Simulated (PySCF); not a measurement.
**CH2O (formaldehyde) at BCCD(T)/STO-3G**

Aim: the energy change on altering one bond length of CH2O (formaldehyde) at BCCD(T)/STO-3G, from 2 runs. The job is set up through a Python script.

The calculation is run with PySCF 2.14.0.

**What is known from experiment.**

Formaldehyde is a planar molecule in its electronic ground state, X̃ ¹A₁. The ground-state rotational constants from earlier work, based on microwave frequencies and combination differences, are A″ = 281970.572 ± 0.024 MHz, B″ = 38836.0455 ± 0.0013 MHz and C″ = 34002.2034 ± 0.0012 MHz, as quoted in [1]. A fit to the Doppler-limited ultraviolet 2₀¹4₀³ band of the vapour at 293 K and 50 Pa gives 281970.85 ± 0.27, 38836.53 ± 0.27 and 34002.67 ± 0.16 MHz [1]. The two sets differ by less than 0.5 MHz, though for C″ this is about three times the fit uncertainty; the earlier set is the more precise. All these constants include zero-point motion. Those of the equilibrium structure are higher, by roughly 1 % for A and less for B and C.

The near-ultraviolet absorption leads to the Ã ¹A₂ state, which is pyramidal at equilibrium. Laser absorption at 293 K places the origin of the 2₀¹4₀³ band at 30340.08 cm⁻¹ and that of the 2₀²4₀¹ band at 919120592 ± 48 MHz, where the uncertainty is that of the fit only and the absolute accuracy is about 600 MHz [1]. Both upper levels carry quanta of C=O stretching and out-of-plane bending, so neither origin is a vertical or a 0–0 excitation energy. The upper-state constants A′, B′ and C′ are 246402.8 ± 4.0, 33158.0 ± 1.9 and 30268.8 ± 2.3 MHz for the level 2¹4³, and 259111.6 ± 4.3, 32952.3 ± 3.3 and 29764.4 ± 3.9 MHz for 2²4¹ [1]. Data at the high-wavenumber end were excluded from the 2₀¹4₀³ fit because line positions there were strongly perturbed [1].

Dual-comb spectroscopy of the vapour, at a resolution of 50 GHz, identified individual rovibronic transitions at 873.8, 874.6 and 875.4 THz (each ± 0.1 THz) in the 4₀³ band, and at 884.5 ± 0.2, 885.3 ± 0.2 and 886.2 ± 0.1 THz in the 2₀¹4₀¹ band [2]. These are not band maxima.

Photoionization of the gas, made by pyrolysis of paraformaldehyde, gives an appearance energy of 10.88 ± 0.04 eV for H₂CO⁺, from a linear extrapolation at threshold [3]. The source finds it in excellent agreement with the literature ionization energy [3].

The vibrational frequencies come from molecules in cold solids. In an argon matrix at 11 K, formaldehyde from irradiated methanol ice has its C=O stretch at 1742.1 cm⁻¹ and its CH₂ scissoring mode at 1499.1 cm⁻¹ [5]. Formaldehyde ice at 15 K absorbs near 1727 cm⁻¹ and at 1499 and 1253 cm⁻¹ [4]; the last band is probably the CH₂ rock. Formaldehyde formed from OCS and hydrogen atoms on amorphous water ice at 10 K has bands at 1720 and 1500 cm⁻¹ [6]. The C=O stretch is thus 15 to 22 cm⁻¹ lower in the ices than in argon, presumably through stronger intermolecular interactions, while the scissoring mode hardly moves. For the C=O stretch, the argon value is the closest of these to the free molecule. Harmonic frequencies for both modes lie higher than the observed fundamentals, by roughly 30 cm⁻¹, because of anharmonicity.

Sources

[1] "Spectroscopy of formaldehyde in the 30140-30790cm^-1 range" (2008, arXiv:0804.0207)
[2] "Broadband near-ultraviolet dual comb spectroscopy" (2023, arXiv:2312.07038)
[3] "Experimental Characterization of the Isomer-Selective Generation of the Astrochemically Relevant Hydroxymethylene Radical Cation (HCOH•+/DCOH•+)" (2024, doi:10.1021/acs.jpclett.4c02374)
[4] "H-atom addition and abstraction reactions in mixed CO, H2CO and CH3OH ices: an extended view on complex organic molecule formation" (2016, arXiv:1606.01049)
[5] "VIZSLA -- Versatile Ice Zigzag Sublimation Setup for Laboratory Astrochemistry" (2021, arXiv:2107.00445)
[6] "Successive H-atom addition to solid OCS on compact amorphous solid water" (2021, arXiv:2109.02296)

The runs below aren't set against these values.

## 1. The molecule

The species is CH2O (4 atoms), typed as a singlet with charge 0. As SMILES, `C=O`. The shape is that of a PBE0-D4/def2-TZVP optimisation.

Bond lengths: C1–O2 1.195 Å, C1–H3 1.109 Å, C1–H4 1.109 Å. Angles: O2–C1–H3 122.0°, O2–C1–H4 122.0°, H3–C1–H4 116.0°.

## 2. The energy at BCCD(T)/STO-3G

Input file run.py:

```python
from pyscf import gto, cc
from pyscf.cc.bccd import bccd_kernel_

molecule = gto.Mole()
molecule.atom = '''
C     -0.002800    -0.002200    -0.003300
O      0.692000     0.544400     0.801300
H     -0.544800     0.559700    -0.790500
H     -0.144300    -1.101900    -0.007500
'''
molecule.max_memory = 1860
molecule.basis = 'sto-3g'
molecule.verbose = 4
molecule.charge = 0
molecule.build()

mf = molecule.RHF()
mf.conv_tol = 1e-10
mf.kernel()
if not mf.converged:
    mf = mf.newton().run(mf.mo_coeff, mf.mo_occ)

mycc = cc.CCSD(mf, frozen=2).run()
mycc = bccd_kernel_(mycc, diis=True)
e_t = mycc.ccsd_t()
etot = mycc.e_tot + e_t
print(f'total energy: {etot:.8f} hartree')
```

The run is started by

```sh
$ OMP_NUM_THREADS=1 python run.py
```

The log of the run:

```text
PySCF version 2.14.0

[INPUT] num. atoms = 4
[INPUT] num. electrons = 16
[INPUT] charge = 0
[INPUT] spin (= nelec alpha-beta = 2S) = 0
[INPUT] symmetry False subgroup None
[INPUT] Mole.unit = angstrom
[INPUT] Symbol           X                Y                Z      unit          X                Y                Z       unit  Magmom
[INPUT]  1 C     -0.002800000000  -0.002200000000  -0.003300000000 AA   -0.005291233149  -0.004157397474  -0.006236096211 Bohr   0.0
[INPUT]  2 O      0.692000000000   0.544400000000   0.801300000000 AA    1.307690478199   1.028766902213   1.514237543614 Bohr   0.0
[INPUT]  3 H     -0.544800000000   0.559700000000  -0.790500000000 AA   -1.029522792663   1.057679711919  -1.493828501469 Bohr   0.0
[INPUT]  4 H     -0.144300000000  -1.101900000000  -0.007500000000 AA   -0.272687479775  -2.082289216658  -0.014172945934 Bohr   0.0

[... 44 lines left out ...]
converged SCF energy = -112.353177641695
[... 12 lines left out ...]
Init t2, MP2 energy = -112.46761285046  E_corr(MP2) -0.114435208765513
[... 11 lines left out ...]
CCSD converged
[... 25 lines left out ...]
CCSD converged
[... 23 lines left out ...]
CCSD converged
[... 20 lines left out ...]
CCSD converged
[... 3 lines left out ...]
******** <class 'pyscf.cc.ccsd.CCSD'> ********
CC2 = 0
CCSD nocc = 6, nmo = 10
frozen orbitals 2
max_cycle = 50
direct = 0
conv_tol = 1e-07
conv_tol_normt = 1e-05
diis_space = 6
diis_start_cycle = 0
diis_start_energy_diff = 1e+09
Init E_corr(CCSD) = -0.140843316348179
cycle = 1  E_corr(CCSD) = -0.140843141849953  dE = 1.74498226e-07  norm(t1,t2) = 1.71351e-05
cycle = 2  E_corr(CCSD) = -0.140843270820734  dE = -1.28970781e-07  norm(t1,t2) = 2.91401e-06
cycle = 3  E_corr(CCSD) = -0.140843217219055  dE = 5.36016784e-08  norm(t1,t2) = 7.13128e-07
CCSD converged
E(CCSD) = -112.49210553219  E_corr = -0.1408432172190555
BCC iter:    3  E:    -112.492105532190  dE:   -2.530e-08  |t1|:    4.374e-07
CCSD(T) correction = -0.00244452989227796
total energy: -112.49455006 hartree
```

Wall time 0.84 s (1 thread of Intel Xeon Platinum 8488C (Sapphire Rapids), shared host); peak memory 0.12 GiB.

## 3. The distorted shape at the same level

Input file job.py:

```python
from pyscf import gto, scf, cc
from pyscf.cc.bccd import bccd_kernel_

mol = gto.M(
    atom=[
    ('C', (0.972793, -1.013613, 1.413650)),
    ('O', (1.667593, -0.467013, 2.218250)),
    ('H', (-0.544800, 0.559700, -0.790500)),
    ('H', (0.831293, -2.113313, 1.409450)),
],
    verbose=4,
    basis='sto-3g',
    max_memory=1860,
)

myscf = scf.RHF(mol)
myscf.conv_tol = 1e-10
myscf.kernel()
if not myscf.converged:
    myscf = myscf.newton().run(myscf.mo_coeff, myscf.mo_occ)

mycc = cc.CCSD(myscf, frozen=2).run()
mycc = bccd_kernel_(mycc, diis=True)
e_t = mycc.ccsd_t()
energy = mycc.e_tot + e_t
print(f'total energy: {energy:.8f} hartree')
```

The run is started by

```sh
$ OMP_NUM_THREADS=1 python job.py
```

The log of the run:

```text
PySCF version 2.14.0

[INPUT] num. atoms = 4
[INPUT] num. electrons = 16
[INPUT] charge = 0
[INPUT] spin (= nelec alpha-beta = 2S) = 0
[INPUT] symmetry False subgroup None
[INPUT] Mole.unit = angstrom
[INPUT] Symbol           X                Y                Z      unit          X                Y                Z       unit  Magmom
[INPUT]  1 C      0.972793000000  -1.013613000000   1.413650000000 AA    1.838312345894  -1.915450966299   2.671411335991 Bohr   0.0
[INPUT]  2 O      1.667593000000  -0.467013000000   2.218250000000 AA    3.151294057242  -0.882526666612   4.191884975816 Bohr   0.0
[INPUT]  3 H     -0.544800000000   0.559700000000  -0.790500000000 AA   -1.029522792663   1.057679711919  -1.493828501469 Bohr   0.0
[INPUT]  4 H      0.831293000000  -2.113313000000   1.409450000000 AA    1.570916099268  -3.993582785483   2.663474486268 Bohr   0.0

[... 50 lines left out ...]
converged SCF energy = -111.979713433076
[... 12 lines left out ...]
Init t2, MP2 energy = -112.270257150545  E_corr(MP2) -0.290543717468839
[... 18 lines left out ...]
CCSD converged
[... 31 lines left out ...]
CCSD converged
[... 28 lines left out ...]
CCSD converged
[... 27 lines left out ...]
CCSD converged
[... 25 lines left out ...]
CCSD converged
[... 3 lines left out ...]
******** <class 'pyscf.cc.ccsd.CCSD'> ********
CC2 = 0
CCSD nocc = 6, nmo = 10
frozen orbitals 2
max_cycle = 50
direct = 0
conv_tol = 1e-07
conv_tol_normt = 1e-05
diis_space = 6
diis_start_cycle = 0
diis_start_energy_diff = 1e+09
Init E_corr(CCSD) = -0.335700996023305
cycle = 1  E_corr(CCSD) = -0.335687315837835  dE = 1.36801855e-05  norm(t1,t2) = 0.000265571
cycle = 2  E_corr(CCSD) = -0.335708922396191  dE = -2.16065584e-05  norm(t1,t2) = 0.000265694
cycle = 3  E_corr(CCSD) = -0.335703645987528  dE = 5.27640866e-06  norm(t1,t2) = 0.000440987
cycle = 4  E_corr(CCSD) = -0.335699061849982  dE = 4.58413755e-06  norm(t1,t2) = 3.54914e-05
cycle = 5  E_corr(CCSD) = -0.335699107210083  dE = -4.53601003e-08  norm(t1,t2) = 7.91692e-06
CCSD converged
E(CCSD) = -112.3106448893192  E_corr = -0.3356991072100827
BCC iter:    4  E:    -112.310644889319  dE:   -4.275e-06  |t1|:    8.894e-06
CCSD(T) correction = -0.0405668308804677
total energy: -112.35121172 hartree
```

It took 0.99 s on 1 thread of Intel Xeon Platinum 8488C (Sapphire Rapids), shared host; peak memory 0.1 GiB.

## 4. What came out

Level: BCCD(T)/STO-3G, 2 core orbitals frozen.

```
                                                         quantity          value
                                        first shape: total energy  -112.49455 Eh
         first shape: correlation energy (2 core orbitals frozen)     -141.4 mEh
                                      first shape: (T) correction      -2.44 mEh
                                    distorted shape: total energy  -112.35121 Eh
     distorted shape: correlation energy (2 core orbitals frozen)     -371.5 mEh
                                  distorted shape: (T) correction     -40.57 mEh
energy change with the C1–H3 bond stretched from 1.109 to 3.104 Å       3.900 eV
```

What this shows: One bond (distorted shape) is far stretched, which a spin-restricted single reference describes badly; perturbation theory on it can break down and give far too much correlation. With the C1–H3 bond stretched from 1.109 to 3.104 Å the energy rises by 3.90 eV (376 kJ/mol). The first shape isn't relaxed at this level, so the change isn't measured from a minimum. A restricted reference can't describe the breaking bond well at this length. The triples (first shape) make up 1.7 % of the correlation energy. The triples (distorted shape) make up 10.9 % of the correlation energy.
